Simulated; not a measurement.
# Si2+ (quartet): one geometry, many settings at distance Si1–Si2 = 3.679 Å

Aim: run Si2+ (quartet) at one geometry under a spread of methods and options, and see what each costs and gives.

The runs use an electronic-structure code, Gaussian basis; the settings change from run to run.

22 further runs of the same task are left out: 17 that didn't finish, 5 set aside as unsound or not needed.

## 1. The geometry

The geometry derives from a PBE0/def2-TZVP stationary point (not a proven minimum). One bond is set to the value named and the two fragments are kept rigid.

2 atoms, charge 1, spin multiplicity 4.

Atoms are counted from 1 here; the program's logs count them from 0.

No contacts short enough for the rule that draws bonds.

## 2. HF/def2-SVPD

in.yaml

```yaml
crystal:
  periodic: [false, false, false]
  atoms:
    - {symbol: Si, position_ang: [0.000000, 0.000000, 0.000000]}
    - {symbol: Si, position_ang: [0.000000, 0.000000, 3.679000]}
basis:
  gaussian: {orbitals: def2-SVPD, point_charges: [{charge: 1.00, position_ang: [2.858, -0.764, -0.206]}]}
total_charge: 1
magnetization: {spin_polarized: true, initial_magnetization: 3}
hamiltonian: {xc: hf}
scf: {lower_state_search: full}
output: {forces: true, orbitals: {seedname: orbitals}}
```

Command:

```console
dft run in.yaml --threads 1 --pin off --events-out ev --progress --plain --max-ram 2393MiB
```

The log of the run:

```text
Functional definition: HF
  name "HF"
  cite "Fock, Z. Phys. 61, 126 (1930) doi:10.1007/BF01340294"
  parent pbe
  exchange = exact_x
  correlation = 0
460 factors; integrals over basis functions are off by at most 5.7e-4 eV
mean field evaluation 1: about -15700.8600 eV, gradient 1.3e1 eV
mean field evaluation 2: about -15700.8616 eV, gradient 1.3e1 eV
mean field evaluation 4: about -15704.1029 eV, gradient 3.0e0 eV
mean field evaluation 8: about -15704.7764 eV, gradient 1.0e0 eV
mean field evaluation 16: about -15705.1954 eV, gradient 5.2e-4 eV
mean field evaluation 32: about -15705.5824 eV, gradient 9.9e-4 eV
mean field evaluation 64: about -15705.5816 eV, gradient 7.4e-4 eV
mean field evaluation 96: about -15704.3831 eV, gradient 9.4e0 eV
mean field evaluation 128: about -15705.5824 eV, gradient 9.8e-3 eV
mean field evaluation 160: about -15705.2015 eV, gradient 4.1e-1 eV
mean field evaluation 192: about -15705.3384 eV, gradient 8.1e-1 eV
mean field evaluation 224: about -15705.1167 eV, gradient 2.9e-1 eV
mean field evaluation 256: about -15705.5816 eV, gradient 3.3e-3 eV
mean field evaluation 288: about -15704.7662 eV, gradient 4.8e-1 eV
mean field evaluation 320: about -15705.1520 eV, gradient 4.7e-1 eV
mean field evaluation 352: about -15705.5824 eV, gradient 7.7e-4 eV
mean field evaluation 384: about -15704.6708 eV, gradient 4.7e-4 eV
mean field evaluation 416: about -15705.5819 eV, gradient 6.9e-3 eV
mean field evaluation 448: about -15705.5795 eV, gradient 1.6e-1 eV
mean field evaluation 480: about -15701.6500 eV, gradient 5.6e0 eV
mean field evaluation 512: about -15705.5816 eV, gradient 1.0e-2 eV
mean field evaluation 544: about -15702.5194 eV, gradient 2.8e-5 eV
mean field evaluation 576: about -15692.0581 eV, gradient 2.3e1 eV
mean field evaluation 608: about -15705.5818 eV, gradient 1.6e-4 eV
mean field evaluation 640: about -15705.5816 eV, gradient 1.1e-2 eV
mean field evaluation 672: about -15705.5809 eV, gradient 1.2e-1 eV
mean field -15705.58239300 eV, -577.1695073167 hartree, gradient 8.3e-10 eV, S^2 3.778810; 14 other end points of the search recorded, 0 dependent functions left out
the calculation of the forces begins
reference -15705.58239300 eV, -577.1695073167 hartree; 15, 12 occupied and 33, 36 virtual orbitals, 460 factors
Total energy: -15705.58239300 eV, -577.1695073167 hartree
Atom 0 at     0.000000     0.000000     0.000000 Å, force     0.604049    -0.161474     0.177190 eV/Å
Atom 1 at     0.000000     0.000000     3.679000 Å, force    -0.153945     0.041153    -0.011465 eV/Å
Dipole moment:    -0.658722     0.176688     1.177454 e Å
```

Run time: 4.9 s. Hardware: 1 thread of Arm Neoverse V2, shared host.

From the report: ⟨S²⟩ of the determinant 3.779 (pure quartet: 3.75).

## 3. NEVPT2(5,4)/cc-pVDZ

in.yaml

```yaml
crystal:
  periodic: [false, false, false]
  atoms:
    - {symbol: Si, position_ang: [0.000000, 0.000000, 0.000000]}
    - {symbol: Si, position_ang: [0.000000, 0.000000, 3.679000]}
basis:
  gaussian: {orbitals: cc-pVDZ}
total_charge: 1
magnetization: {spin_polarized: false, initial_magnetization: 3}
correlation: {method: sc_nevpt2, electrons: outside_noble_gas, active_space: {window: {electrons: 5, orbitals: 4}}}
```

Launched as before.

The log of the run:

```text
Functional definition: HF
  name "HF"
  cite "Fock, Z. Phys. 61, 126 (1930) doi:10.1007/BF01340294"
  parent pbe
  exchange = exact_x
  correlation = 0
370 factors; integrals over basis functions are off by at most 5.1e-4 eV
mean field evaluation 1: about -15711.3376 eV, gradient 2.6e0 eV
mean field evaluation 2: about -15711.3667 eV, gradient 2.6e0 eV
mean field evaluation 4: about -15711.4567 eV, gradient 3.0e-1 eV
mean field evaluation 8: about -15711.4594 eV, gradient 1.8e-4 eV
mean field evaluation 16: about -15711.4594 eV, gradient 5.3e-4 eV
mean field evaluation 32: about -15713.1570 eV, gradient 2.0e-6 eV
mean field evaluation 64: about -15712.0318 eV, gradient 1.9e-6 eV
mean field evaluation 96: about -15713.0980 eV, gradient 6.9e-7 eV
mean field evaluation 128: about -15713.1564 eV, gradient 3.7e-2 eV
mean field evaluation 160: about -15712.9150 eV, gradient 2.2e0 eV
mean field evaluation 192: about -15713.0921 eV, gradient 9.5e-1 eV
mean field evaluation 224: about -15712.8857 eV, gradient 1.5e0 eV
mean field evaluation 256: about -15712.6367 eV, gradient 1.2e0 eV
mean field evaluation 288: about -15711.1656 eV, gradient 4.0e0 eV
mean field evaluation 320: about -15710.6309 eV, gradient 2.5e-1 eV
mean field evaluation 352: about -15711.4594 eV, gradient 3.1e-4 eV
mean field -15713.15700663 eV, -577.4478692332 hartree, gradient 5.3e-6 eV, S^2 3.750000; 23 other end points of the search recorded, 0 dependent functions left out
reference -15713.09795478 eV, -577.4456991178 hartree; 15, 12 occupied and 21, 24 virtual orbitals, 370 factors
state -15713.15700663 eV, -577.4478692332 hartree
state -15713.15700663 eV, -577.4478692332 hartree; corrected -15715.63829665 eV, -577.5390549597 hartree
WARN: 1 active orbitals are nearly empty or full. The corrections depend on them more than the energy does, and are more stable in an active space without them
Total energy: -15715.63829665 eV, -577.5390549597 hartree
```

It took 3.9 s on 1 thread of Arm Neoverse V2, shared host.

From the report: 2 determinants; active occupations 2.00, 1.00, 1.00, 1.00. The report marks this result as in doubt.

## 4. MP2 on UHF/cc-pVDZ

in.yaml

```yaml
crystal:
  periodic: [false, false, false]
  atoms:
    - {symbol: Si, position_ang: [0.000000, 0.000000, 0.000000]}
    - {symbol: Si, position_ang: [0.000000, 0.000000, 3.679000]}
basis:
  gaussian: {orbitals: cc-pVDZ, point_charges: [{charge: 1.00, position_ang: [3.868, 0.916, -0.994]}]}
total_charge: 1
magnetization: {spin_polarized: true, initial_magnetization: 3}
hamiltonian: {pseudopotentials: {relativity: none}}
correlation: {method: mp2, electrons: outside_noble_gas}
```

The command is unchanged.

The log of the run:

```text
Functional definition: HF
  name "HF"
  cite "Fock, Z. Phys. 61, 126 (1930) doi:10.1007/BF01340294"
  parent pbe
  exchange = exact_x
  correlation = 0
370 factors; integrals over basis functions are off by at most 5.1e-4 eV
mean field evaluation 1: about -15706.6093 eV, gradient 1.1e1 eV
mean field evaluation 2: about -15706.6448 eV, gradient 1.1e1 eV
mean field evaluation 4: about -15709.0888 eV, gradient 2.4e0 eV
mean field evaluation 8: about -15710.0355 eV, gradient 8.3e-1 eV
mean field evaluation 16: about -15710.4092 eV, gradient 1.0e0 eV
mean field evaluation 32: about -15710.7678 eV, gradient 9.9e-2 eV
mean field evaluation 64: about -15710.7713 eV, gradient 4.5e-8 eV
mean field evaluation 96: about -15710.7708 eV, gradient 3.3e-2 eV
mean field evaluation 128: about -15710.7497 eV, gradient 2.7e-3 eV
mean field evaluation 160: about -15710.7497 eV, gradient 1.1e-6 eV
mean field evaluation 192: about -15710.6734 eV, gradient 3.6e-1 eV
mean field evaluation 224: about -15710.7700 eV, gradient 4.9e-2 eV
mean field evaluation 256: about -15710.4988 eV, gradient 1.2e0 eV
mean field evaluation 288: about -15710.4909 eV, gradient 1.3e0 eV
mean field evaluation 320: about -15709.9402 eV, gradient 9.3e-1 eV
mean field evaluation 352: about -15709.9425 eV, gradient 4.5e-5 eV
mean field evaluation 384: about -15710.7515 eV, gradient 1.6e-1 eV
mean field -15710.77127730 eV, -577.3601952976 hartree, gradient 1.9e-8 eV, S^2 3.776763; 20 other end points of the search recorded, 0 dependent functions left out
10 core orbitals not correlated: weight in the atoms' cores, before any rotation towards them, 1.000 or more for the frozen orbitals, at most 0.000 for the correlated occupied ones
reference -15710.77127730 eV, -577.3601952976 hartree; 5, 2 occupied and 21, 24 virtual orbitals, 370 factors
second order -2.29240727 eV of doubles, -0.00000000 eV of singles
Total energy: -15713.06368457 eV, -577.4444397108 hartree
```

Wall time 2 s (1 thread of Arm Neoverse V2, shared host).

From the report: ⟨S²⟩ of the determinant 3.777 (pure quartet: 3.75).

## 5. CCSDT(Q) on ROHF/def2-mTZVP

in.yaml

```yaml
crystal:
  periodic: [false, false, false]
  atoms:
    - {symbol: Si, position_ang: [0.000000, 0.000000, 0.000000]}
    - {symbol: Si, position_ang: [0.000000, 0.000000, 3.679000]}
basis:
  gaussian: {orbitals: def2-mTZVP}
total_charge: 1
magnetization: {spin_polarized: false, initial_magnetization: 3}
correlation: {method: ccsdt_q, electrons: valence}
scf: {omitted_lower_state_checks: [cluster_reference]}
```

Same command.

The log of the run:

```text
Functional definition: HF
  name "HF"
  cite "Fock, Z. Phys. 61, 126 (1930) doi:10.1007/BF01340294"
  parent pbe
  exchange = exact_x
  correlation = 0
these checks for a lower state are left out or cut short: cluster_reference
607 factors; integrals over basis functions are off by at most 6.8e-8 eV
mean field evaluation 1: about -15711.2477 eV, gradient 2.7e0 eV
mean field evaluation 2: about -15711.2489 eV, gradient 2.7e0 eV
mean field evaluation 4: about -15711.3222 eV, gradient 2.1e-1 eV
mean field evaluation 8: about -15711.3229 eV, gradient 6.0e-3 eV
mean field evaluation 16: about -15711.3229 eV, gradient 3.2e-5 eV
mean field evaluation 32: about -15712.7352 eV, gradient 3.8e0 eV
mean field evaluation 64: about -15711.4189 eV, gradient 6.0e0 eV
mean field evaluation 96: about -15712.0340 eV, gradient 3.4e-1 eV
mean field evaluation 128: about -15712.8098 eV, gradient 2.3e0 eV
mean field evaluation 160: about -15713.0200 eV, gradient 1.5e0 eV
mean field evaluation 192: about -15711.3742 eV, gradient 2.6e-1 eV
mean field evaluation 224: about -15711.3167 eV, gradient 6.5e-1 eV
mean field -15713.05880676 eV, -577.4442604548 hartree, gradient 5.0e-6 eV, S^2 3.750000; 23 other end points of the search recorded, 0 dependent functions left out
10 core orbitals not correlated: weight in the atoms' cores, before any rotation towards them, 1.000 or more for the frozen orbitals, at most 0.000 for the correlated occupied ones
reference -15713.05880676 eV, -577.4442604548 hartree; 5, 2 occupied and 29, 32 virtual orbitals, 607 factors
second order -2.20925039 eV of doubles, -0.08712555 eV of singles
cycle   1  -2.80475216 eV  change   -6.2e-1 eV  update   8.0e-2
cycle   2  -3.21293170 eV  change   -4.1e-1 eV  update   3.8e-2
cycle   3  -3.23739248 eV  change   -2.4e-2 eV  update   1.5e-2
cycle   4  -3.25306047 eV  change   -1.6e-2 eV  update   1.2e-2
cycle   5  -3.26076285 eV  change   -7.7e-3 eV  update   1.0e-2
cycle   6  -3.26551458 eV  change   -4.8e-3 eV  update   7.7e-3
cycle   7  -3.27185658 eV  change   -6.3e-3 eV  update   5.3e-3
cycle   8  -3.27798127 eV  change   -6.1e-3 eV  update   4.3e-3
cycle   9  -3.27711422 eV  change    8.7e-4 eV  update   4.0e-3
cycle  10  -3.27790218 eV  change   -7.9e-4 eV  update   3.9e-3
cycle  11  -3.28208031 eV  change   -4.2e-3 eV  update   3.8e-3
cycle  12  -3.29756763 eV  change   -1.5e-2 eV  update   3.6e-3
cycle  13  -3.31131265 eV  change   -1.4e-2 eV  update   2.7e-3
cycle  14  -3.31377881 eV  change   -2.5e-3 eV  update   1.6e-3
cycle  15  -3.31638919 eV  change   -2.6e-3 eV  update   7.2e-4
cycle  16  -3.31678518 eV  change   -4.0e-4 eV  update   3.8e-4
cycle  17  -3.31712804 eV  change   -3.4e-4 eV  update   2.2e-4
cycle  18  -3.31728752 eV  change   -1.6e-4 eV  update   9.3e-5
cycle  19  -3.31712494 eV  change    1.6e-4 eV  update   4.9e-5
cycle  20  -3.31709290 eV  change    3.2e-5 eV  update   2.6e-5
cycle  21  -3.31709009 eV  change    2.8e-6 eV  update   1.2e-5
cycle  22  -3.31709070 eV  change   -6.0e-7 eV  update   5.9e-6
cycle  23  -3.31709266 eV  change   -2.0e-6 eV  update   2.9e-6
cycle  24  -3.31709315 eV  change   -4.9e-7 eV  update   1.6e-6
cycle  25  -3.31709416 eV  change   -1.0e-6 eV  update   1.0e-6
cycle  26  -3.31709385 eV  change    3.1e-7 eV  update   4.8e-7
cycle  27  -3.31709347 eV  change    3.7e-7 eV  update   2.9e-7
cycle  28  -3.31709336 eV  change    1.2e-7 eV  update   1.6e-7
perturbative correction -0.02552118 eV, -0.0009378860 hartree
WARN: these amplitudes may be one of several solutions (largest doubles amplitude 0.46, level shift 1.19 eV)
Total energy: -15716.40142130 eV, -577.5670992731 hartree
Checks for a lower state left out: cluster_reference
```

Run time: 7 s. Hardware: 1 thread of Arm Neoverse V2, shared host.

From the report: correlation -3.3426 eV; T1 0.076; largest double amplitude 0.46. The report flags that the cluster equations may have other roots.

## 6. CCSDT/cc-pVDZ

in.yaml

```yaml
crystal:
  periodic: [false, false, false]
  atoms:
    - {symbol: Si, position_ang: [0.000000, 0.000000, 0.000000]}
    - {symbol: Si, position_ang: [0.000000, 0.000000, 3.679000]}
basis:
  gaussian: {orbitals: cc-pVDZ}
total_charge: 1
magnetization: {spin_polarized: false, initial_magnetization: 3}
hamiltonian: {xc: {name: PBE}, pseudopotentials: {relativity: none}}
correlation: {method: ccsdt, electrons: valence}
output: {forces: true}
```

Launched as before.

The log of the run:

```text
Functional definition: PBE
  name "PBE"
  cite "Perdew, Burke & Ernzerhof, Phys. Rev. Lett. 77, 3865 (1996) doi:10.1103/PhysRevLett.77.3865"
  parent pbe
  parameter kappa = 0.804
  parameter beta = 0.06672455060314922
  exchange = pbe_x(kappa = kappa, mu = beta*pi^2/3)
  correlation = pbe_c(beta = beta)
652 factors; integrals over basis functions are off by at most 1.1e-7 eV
mean field evaluation 1: about -15733.6914 eV, gradient 5.1e0 eV
mean field evaluation 2: about -15733.6914 eV, gradient 5.1e0 eV
mean field evaluation 4: about -15733.8679 eV, gradient 7.7e-1 eV
mean field evaluation 8: about -15733.8724 eV, gradient 2.7e-3 eV
mean field evaluation 16: about -15733.4654 eV, gradient 6.9e-1 eV
mean field evaluation 32: about -15733.4696 eV, gradient 7.8e-3 eV
mean field evaluation 64: about -15733.7984 eV, gradient 5.3e-1 eV
mean field evaluation 96: about -15733.8710 eV, gradient 1.4e-1 eV
mean field evaluation 128: about -15733.0601 eV, gradient 2.0e-2 eV
mean field evaluation 160: about -15732.6522 eV, gradient 5.5e0 eV
mean field evaluation 192: about -15733.8724 eV, gradient 8.8e-7 eV
mean field -15733.87237410 eV, -578.2091449465 hartree, gradient 8.8e-7 eV, S^2 3.750000; 17 other end points of the search recorded, 0 dependent functions left out
mean field evaluation 224: about -15713.0822 eV, gradient 1.4e0 eV
mean field evaluation 256: about -15712.4419 eV, gradient 4.9e0 eV
mean field evaluation 288: about -15712.1810 eV, gradient 2.1e-1 eV
mean field evaluation 320: about -15711.5797 eV, gradient 3.6e-3 eV
mean field evaluation 352: about -15713.2888 eV, gradient 3.4e-1 eV
10 core orbitals not correlated: weight in the atoms' cores, before any rotation towards them, 1.000 or more for the frozen orbitals, at most 0.000 for the correlated occupied ones
reference -15711.02974206 eV, -577.3696937021 hartree; 5, 2 occupied and 21, 24 virtual orbitals, 652 factors
second order -4.50797806 eV of doubles, -0.24946708 eV of singles
cycle   1  -4.33343991 eV  change    -1.1e0 eV  update   1.3e-1
cycle   2  -4.87292506 eV  change   -5.4e-1 eV  update   8.0e-2
cycle   3  -5.16082573 eV  change   -2.9e-1 eV  update   5.3e-2
cycle   4  -5.63256041 eV  change   -4.7e-1 eV  update   3.8e-2
cycle   5  -5.59321599 eV  change    3.9e-2 eV  update   1.5e-2
cycle   6  -5.63542507 eV  change   -4.2e-2 eV  update   1.3e-2
cycle   7  -5.73375925 eV  change   -9.8e-2 eV  update   1.1e-2
cycle   8  -5.64224895 eV  change    9.2e-2 eV  update   6.8e-3
cycle   9  -5.70552129 eV  change   -6.3e-2 eV  update   4.9e-3
cycle  10  -5.69271560 eV  change    1.3e-2 eV  update   1.7e-3
cycle  11  -5.69384554 eV  change   -1.1e-3 eV  update   1.1e-3
cycle  12  -5.69785621 eV  change   -4.0e-3 eV  update   5.2e-4
cycle  13  -5.69749269 eV  change    3.6e-4 eV  update   2.5e-4
cycle  14  -5.69726675 eV  change    2.3e-4 eV  update   1.1e-4
cycle  15  -5.69717961 eV  change    8.7e-5 eV  update   5.1e-5
cycle  16  -5.69718191 eV  change   -2.3e-6 eV  update   2.9e-5
cycle  17  -5.69721350 eV  change   -3.2e-5 eV  update   1.5e-5
cycle  18  -5.69722135 eV  change   -7.9e-6 eV  update   6.7e-6
cycle  19  -5.69722075 eV  change    6.0e-7 eV  update   3.5e-6
cycle  20  -5.69721534 eV  change    5.4e-6 eV  update   1.8e-6
cycle  21  -5.69721510 eV  change    2.5e-7 eV  update   9.1e-7
cycle  22  -5.69721586 eV  change   -7.7e-7 eV  update   5.1e-7
cycle  23  -5.69721618 eV  change   -3.1e-7 eV  update   1.9e-7
cycle  24  -5.69721636 eV  change   -1.8e-7 eV  update   9.3e-8
cycle  25  -5.69721624 eV  change    1.2e-7 eV  update   6.5e-8
cycle  26  -5.69721628 eV  change   -3.5e-8 eV  update   6.5e-8
cycle  27  -5.69721637 eV  change   -8.9e-8 eV  update   4.3e-8
WARN: these amplitudes may be one of several solutions (largest doubles amplitude 0.54, level shift 5.27 eV)
the calculation of the forces begins
Total energy: -15716.72695842 eV, -577.5790625419 hartree
Atom 0 at     0.000000     0.000000     0.000000 Å, force     0.000000    -0.000000     1.010276 eV/Å
Atom 1 at     0.000000     0.000000     3.679000 Å, force    -0.000000    -0.000000    -1.010276 eV/Å
Dipole moment:     0.000000    -0.000000    -0.000000 e Å
```

Wall time 19 s (1 thread of Arm Neoverse V2, shared host).

From the report: correlation -5.6972 eV; T1 0.017; largest double amplitude 0.54. The orbitals are Kohn-Sham ones, so correlation energy and T1 don't compare with those on Hartree-Fock orbitals. The report flags that the cluster equations may have other roots.

## 7. MRCISD+Q(relaxed)(3,4)/cc-pVDZ

in.yaml

```yaml
crystal:
  periodic: [false, false, false]
  atoms:
    - {symbol: Si, position_ang: [0.000000, 0.000000, 0.000000]}
    - {symbol: Si, position_ang: [0.000000, 0.000000, 3.679000]}
basis:
  gaussian: {orbitals: cc-pVDZ}
total_charge: 1
magnetization: {spin_polarized: false, initial_magnetization: 3}
correlation: {method: fic_mrcisd_q_relaxed, electrons: outside_noble_gas, active_space: {window: {electrons: 3, orbitals: 4}}}
```

Same command.

The log of the run:

```text
Functional definition: HF
  name "HF"
  cite "Fock, Z. Phys. 61, 126 (1930) doi:10.1007/BF01340294"
  parent pbe
  exchange = exact_x
  correlation = 0
370 factors; integrals over basis functions are off by at most 5.1e-4 eV
mean field evaluation 1: about -15711.3376 eV, gradient 2.6e0 eV
mean field evaluation 2: about -15711.3667 eV, gradient 2.6e0 eV
mean field evaluation 4: about -15711.4567 eV, gradient 3.0e-1 eV
mean field evaluation 8: about -15711.4594 eV, gradient 1.8e-4 eV
mean field evaluation 16: about -15711.4594 eV, gradient 5.3e-4 eV
mean field evaluation 32: about -15713.1570 eV, gradient 2.0e-6 eV
mean field evaluation 64: about -15712.0318 eV, gradient 1.9e-6 eV
mean field evaluation 96: about -15713.0980 eV, gradient 6.9e-7 eV
mean field evaluation 128: about -15713.1564 eV, gradient 3.7e-2 eV
mean field evaluation 160: about -15712.9150 eV, gradient 2.2e0 eV
mean field evaluation 192: about -15713.0921 eV, gradient 9.5e-1 eV
mean field evaluation 224: about -15712.8857 eV, gradient 1.5e0 eV
mean field evaluation 256: about -15712.6367 eV, gradient 1.2e0 eV
mean field evaluation 288: about -15711.1656 eV, gradient 4.0e0 eV
mean field evaluation 320: about -15710.6309 eV, gradient 2.5e-1 eV
mean field evaluation 352: about -15711.4594 eV, gradient 3.1e-4 eV
mean field -15713.15700663 eV, -577.4478692332 hartree, gradient 5.3e-6 eV, S^2 3.750000; 23 other end points of the search recorded, 0 dependent functions left out
reference -15713.09795478 eV, -577.4456991178 hartree; 15, 12 occupied and 21, 24 virtual orbitals, 370 factors
state -15713.15700663 eV, -577.4478692332 hartree
contracted CI cycle   1: correlation 0.00000000 eV, 0.0000000000 hartree, residual 1.01e1 eV
contracted CI cycle   2: correlation -3.20740326 eV, -0.1178698957 hartree, residual 1.63e0 eV
contracted CI cycle   3: correlation -3.30970265 eV, -0.1216293289 hartree, residual 5.66e-1 eV
contracted CI cycle   4: correlation -3.32066151 eV, -0.1220320595 hartree, residual 2.14e-1 eV
contracted CI cycle   5: correlation -3.32270620 eV, -0.1221072007 hartree, residual 8.99e-2 eV
contracted CI cycle   6: correlation -3.32315394 eV, -0.1221236549 hartree, residual 6.10e-2 eV
contracted CI cycle   7: correlation -3.32336880 eV, -0.1221315507 hartree, residual 3.13e-2 eV
contracted CI cycle   8: correlation -3.32341391 eV, -0.1221332086 hartree, residual 1.43e-2 eV
contracted CI cycle   9: correlation -3.32342252 eV, -0.1221335249 hartree, residual 5.43e-3 eV
contracted CI cycle  10: correlation -3.32342379 eV, -0.1221335717 hartree, residual 2.18e-3 eV
contracted CI cycle  11: correlation -3.32342401 eV, -0.1221335798 hartree, residual 1.07e-3 eV
contracted CI cycle  12: correlation -3.32342406 eV, -0.1221335817 hartree, residual 4.72e-4 eV
state -15713.15700663 eV, -577.4478692332 hartree; corrected -15716.88965206 eV, -577.5850414226 hartree
WARN: 1 active orbitals are nearly empty or full. The corrections depend on them more than the energy does, and are more stable in an active space without them
Total energy: -15716.88965206 eV, -577.5850414226 hartree
```

Run time: 2.6 s. Hardware: 1 thread of Arm Neoverse V2, shared host.

From the report: 3 determinants; active occupations 1.00, 1.00, 1.00, 0.00. The report marks this result as in doubt.

[end of part 1 of 2]
